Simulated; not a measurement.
# CH3Cl (triplet): one geometry, many settings at distance Cl1–H2 along a hydrogen transfer = 1.279 Å

What do other methods and options give for CH3Cl (triplet) at this geometry, and how long do they take?

The runs use an electronic-structure code, Gaussian basis; the settings change from run to run.

3 further runs of the same task are left out: 3 that didn't finish.

### Step 1. What is computed

The geometry derives from fragments relaxed apart (PBE0/def2-TZVP) and kept rigid, so it is no stationary point. A hydrogen atom is moved between rigid fragments.

5 atoms, charge 0, spin multiplicity 3.

Atoms are counted from 1 here; the program's logs count them from 0.

Bond lengths: Cl1–H2 1.279 Å, C3–H4 1.079 Å, C3–H5 1.079 Å. Angles: H4–C3–H5 134.8°.

### Step 2. CCSD on UHF/def2-SVP

Input file in.yaml:

```yaml
crystal:
  periodic: [false, false, false]
  atoms:
    - {symbol: Cl, position_ang: [-0.871936, 0.000000, 0.000000]}
    - {symbol: H, position_ang: [0.406864, 0.000000, 0.000000]}
    - {symbol: C, position_ang: [2.115064, 0.000000, 0.000000]}
    - {symbol: H, position_ang: [2.529532, 0.000000, 0.996161]}
    - {symbol: H, position_ang: [2.529532, 0.000000, -0.996161]}
basis:
  gaussian: {orbitals: def2-SVP}
magnetization: {spin_polarized: true, initial_magnetization: 2}
correlation: {method: ccsd, electrons: outside_noble_gas}
scf: {lower_state_search: off}
```

Launch:

```console
$ dft run in.yaml --threads 1 --pin off --events-out ev --progress --plain --max-ram 2393MiB
```

What it wrote:

```text
Functional definition: HF
  name "HF"
  cite "Fock, Z. Phys. 61, 126 (1930) doi:10.1007/BF01340294"
  parent pbe
  exchange = exact_x
  correlation = 0
these checks for a lower state are left out or cut short: stability, starts, cluster_reference, orbital_swaps, neighbouring_geometries, increment
468 factors; integrals over basis functions are off by at most 1.6e-3 eV
mean field evaluation 1: about -13572.4179 eV, gradient 1.1e1 eV
mean field evaluation 2: about -13572.4192 eV, gradient 1.1e1 eV
mean field evaluation 4: about -13573.6191 eV, gradient 1.6e0 eV
mean field evaluation 8: about -13573.6585 eV, gradient 6.7e-4 eV
mean field -13573.65845709 eV, -498.8227477418 hartree, gradient 2.0e-6 eV, S^2 2.021336; 0 other end points of the search recorded, 0 dependent functions left out
6 core orbitals not correlated: weight in the atoms' cores, before any rotation towards them, 1.000 or more for the frozen orbitals, at most 0.000 for the correlated occupied ones
reference -13573.65845709 eV, -498.8227477418 hartree; 8, 6 occupied and 33, 35 virtual orbitals, 468 factors
second order -6.63291229 eV of doubles, -0.00000000 eV of singles
cycle   1  -7.35451228 eV  change   -7.2e-1 eV  update   5.0e-2
cycle   2  -7.56508633 eV  change   -2.1e-1 eV  update   1.8e-2
cycle   3  -7.58669045 eV  change   -2.2e-2 eV  update   6.9e-3
cycle   4  -7.58751250 eV  change   -8.2e-4 eV  update   2.7e-3
cycle   5  -7.58789921 eV  change   -3.9e-4 eV  update   1.1e-3
cycle   6  -7.58806970 eV  change   -1.7e-4 eV  update   3.4e-4
cycle   7  -7.58813502 eV  change   -6.5e-5 eV  update   1.4e-4
cycle   8  -7.58813467 eV  change    3.4e-7 eV  update   4.6e-5
cycle   9  -7.58812588 eV  change    8.8e-6 eV  update   1.4e-5
Total energy: -13581.24658296 eV, -499.1016062243 hartree
Checks for a lower state left out: stability, starts, cluster_reference, orbital_swaps, neighbouring_geometries, increment
```

It took 0.63 s on 1 thread of Arm Neoverse V2, shared host.

From the report: ⟨S²⟩ of the determinant 2.021 (pure triplet: 2.00); correlation -7.5881 eV; T1 0.009; largest double amplitude 0.04.

### Step 3. BCCD on ROHF/6-31G*

Edit in.yaml of step 2 so:

```diff
@@ -9,5 +9,5 @@
 basis:
-  gaussian: {orbitals: def2-SVP}
-magnetization: {spin_polarized: true, initial_magnetization: 2}
-correlation: {method: ccsd, electrons: outside_noble_gas}
-scf: {lower_state_search: off}
+  gaussian: {orbitals: "6-31G*"}
+magnetization: {spin_polarized: false, initial_magnetization: 2}
+correlation: {method: bccd, electrons: outside_noble_gas}
+output: {forces: true}
```

The command is unchanged.

What it wrote, cut to the lines that bear on the results:

```text
Functional definition: HF
  name "HF"
  cite "Fock, Z. Phys. 61, 126 (1930) doi:10.1007/BF01340294"
  parent pbe
[...]
404 factors; integrals over basis functions are off by at most 9.1e-4 eV
[...]
mean field -13577.55451091 eV, -498.9659250790 hartree, gradient 2.1e-6 eV, S^2 2.000000; 0 other end points of the search recorded, 0 dependent functions left out
6 core orbitals not correlated: weight in the atoms' cores, before any rotation towards them, 1.000 or more for the frozen orbitals, at most 0.000 for the correlated occupied ones
reference -13577.55451091 eV, -498.9659250790 hartree; 8, 6 occupied and 26, 28 virtual orbitals, 404 factors
second order -6.05493377 eV of doubles, -0.09282304 eV of singles
cycle   1  -6.87454242 eV  change   -7.2e-1 eV  update   5.4e-2
[...]
cycle  11  -7.08833188 eV  change    2.1e-6 eV  update   2.6e-6
[...]
Total energy: -13584.64284279 eV, -499.2264164709 hartree
Atom 0 at    -0.871936     0.000000     0.000000 Å, force    -1.445985     0.000000     0.000000 eV/Å
Atom 1 at     0.406864     0.000000     0.000000 Å, force     0.779131    -0.000000     0.000000 eV/Å
Atom 2 at     2.115064     0.000000     0.000000 Å, force     0.489548     0.000000     0.000000 eV/Å
Atom 3 at     2.529532     0.000000     0.996161 Å, force     0.088653    -0.000000     0.099976 eV/Å
Atom 4 at     2.529532     0.000000    -0.996161 Å, force     0.088653    -0.000000    -0.099976 eV/Å
Dipole moment:     0.565059     0.000000    -0.000000 e Å
```

Wall time 2.5 s (1 thread of Arm Neoverse V2, shared host).

From the report: correlation -7.0883 eV; largest double amplitude 0.04.

### Step 4. CCSD on UHF/6-31G*

Edit in.yaml of step 3 so:

```diff
@@ -10,4 +10,4 @@
   gaussian: {orbitals: "6-31G*"}
-magnetization: {spin_polarized: false, initial_magnetization: 2}
-correlation: {method: bccd, electrons: outside_noble_gas}
+magnetization: {spin_polarized: true, initial_magnetization: 2}
+correlation: {method: ccsd, electrons: outside_noble_gas}
 output: {forces: true}
```

Launched as before.

What it wrote, cut to the lines that bear on the results:

```text
Functional definition: HF
  name "HF"
  cite "Fock, Z. Phys. 61, 126 (1930) doi:10.1007/BF01340294"
  parent pbe
[...]
404 factors; integrals over basis functions are off by at most 9.1e-4 eV
[...]
mean field -13577.73436992 eV, -498.9725347756 hartree, gradient 3.7e-6 eV, S^2 2.021803; 0 other end points of the search recorded, 0 dependent functions left out
6 core orbitals not correlated: weight in the atoms' cores, before any rotation towards them, 1.000 or more for the frozen orbitals, at most 0.000 for the correlated occupied ones
reference -13577.73436992 eV, -498.9725347756 hartree; 8, 6 occupied and 26, 28 virtual orbitals, 404 factors
second order -5.98678530 eV of doubles, -0.00000000 eV of singles
cycle   1  -6.67806000 eV  change   -6.9e-1 eV  update   5.1e-2
[...]
cycle  11  -6.91423653 eV  change   -7.5e-7 eV  update   2.5e-6
[...]
Total energy: -13584.64860645 eV, -499.2266282816 hartree
Atom 0 at    -0.871936     0.000000     0.000000 Å, force    -1.450236     0.000000    -0.000000 eV/Å
Atom 1 at     0.406864     0.000000     0.000000 Å, force     0.787846     0.000000     0.000000 eV/Å
Atom 2 at     2.115064     0.000000     0.000000 Å, force     0.482955     0.000000     0.000000 eV/Å
Atom 3 at     2.529532     0.000000     0.996161 Å, force     0.089718    -0.000000     0.102394 eV/Å
Atom 4 at     2.529532     0.000000    -0.996161 Å, force     0.089718    -0.000000    -0.102394 eV/Å
Dipole moment:     0.564350     0.000000     0.000000 e Å
```

Wall time 1.9 s (1 thread of Arm Neoverse V2, shared host).

From the report: ⟨S²⟩ of the determinant 2.022 (pure triplet: 2.00); correlation -6.9142 eV; T1 0.009; largest double amplitude 0.04.

### Step 5. MRCISD+Q(2,7)/6-31G

Edit in.yaml of step 4 so:

```diff
@@ -9,5 +9,5 @@
 basis:
-  gaussian: {orbitals: "6-31G*"}
-magnetization: {spin_polarized: true, initial_magnetization: 2}
-correlation: {method: ccsd, electrons: outside_noble_gas}
-output: {forces: true}
+  gaussian: {orbitals: 6-31G}
+magnetization: {spin_polarized: false, initial_magnetization: 2}
+correlation: {method: fic_mrcisd_q, electrons: outside_noble_gas, active_space: {window: {electrons: 2, orbitals: 7}, states: [{multiplicity: 3, weights: [1, 1]}]}}
+scf: {lower_state_search: full}
```

The command is unchanged.

What it wrote, cut to the lines that bear on the results:

```text
Functional definition: HF
  name "HF"
  cite "Fock, Z. Phys. 61, 126 (1930) doi:10.1007/BF01340294"
  parent pbe
[...]
586 factors; integrals over basis functions are off by at most 7.1e-8 eV
[...]
mean field -13576.75446525 eV, -498.9365239432 hartree, gradient 7.9e-7 eV, S^2 2.000000; 6 other end points of the search recorded, 0 dependent functions left out
reference -13576.75446525 eV, -498.9365239432 hartree; 14, 12 occupied and 14, 16 virtual orbitals, 586 factors
state -13576.74215790 eV, -498.9360716564 hartree
state -13568.14713594 eV, -498.6202104254 hartree
contracted CI cycle   1: correlation 0.00000000 eV, 0.0000000000 hartree, residual 1.44e1 eV
contracted CI cycle   2: correlation -3.27733466 eV, -0.1204398272 hartree, residual 2.80e0 eV
contracted CI cycle   3: correlation -3.43476865 eV, -0.1262254196 hartree, residual 7.61e-1 eV
contracted CI cycle   4: correlation -3.44601044 eV, -0.1266385480 hartree, residual 2.09e-1 eV
[...]
contracted CI cycle   6: correlation -3.59647632 eV, -0.1321680669 hartree, residual 4.41e-2 eV
contracted CI cycle   7: correlation -3.59652478 eV, -0.1321698477 hartree, residual 1.81e-2 eV
contracted CI cycle   8: correlation -3.59653640 eV, -0.1321702750 hartree, residual 1.19e-2 eV
contracted CI cycle   9: correlation -3.59654918 eV, -0.1321707447 hartree, residual 1.87e-2 eV
contracted CI cycle  10: correlation -3.59657346 eV, -0.1321716367 hartree, residual 2.16e-2 eV
contracted CI cycle  11: correlation -3.59658880 eV, -0.1321722004 hartree, residual 1.35e-2 eV
contracted CI cycle  12: correlation -3.59659343 eV, -0.1321723706 hartree, residual 6.23e-3 eV
contracted CI cycle  13: correlation -3.59659418 eV, -0.1321723984 hartree, residual 2.22e-3 eV
contracted CI cycle  14: correlation -3.59659429 eV, -0.1321724022 hartree, residual 8.24e-4 eV
state -13568.14713594 eV, -498.6202104254 hartree; corrected -13572.06861922 eV, -498.7643222779 hartree
WARN: 1 active orbitals are nearly empty or full. The corrections depend on them more than the energy does, and are more stable in an active space without them
Total energy: -13576.24610481 eV, -498.9178420418 hartree
```

Run time: 4.5 s. Hardware: 1 thread of Arm Neoverse V2, shared host.

From the report: 20 determinants; active occupations (of the averaged states) 1.00, 0.50, 0.50, 0.00, 0.00, 0.00, 0.00. The report marks this result as in doubt.

### Step 6. All runs side by side

 † marks a result that the program doubts.

| level | correlated | functions | energy (eV) | time |
| --- | --- | --- | --- | --- |
| CCSD on UHF/def2-SVP | outside noble gas | 47 | -13581.2466 | 0.63 s |
| BCCD on ROHF/6-31G* | outside noble gas | 40 | -13584.6428 | 2.5 s |
| CCSD on UHF/6-31G* | outside noble gas | 40 | -13584.6486 | 1.9 s |
| MRCISD+Q(2,7)/6-31G (mean of several states) † | outside noble gas | 28 | -13576.2461 | 4.5 s |

### Step 7. Results

| quantity | value |
| --- | --- |
| runs | 4 |
| quickest | CCSD on UHF/def2-SVP, 0.63 s |
| slowest | MRCISD+Q(2,7)/6-31G (mean of several states) †, 4.5 s |

**Reading.** Total energies in different bases, with other cores or another treatment of relativity can't be set against each other. MRCISD+Q(2,7)/6-31G (mean of several states) † took 7 times as long as CCSD on UHF/def2-SVP; the jobs differ in more than the method.
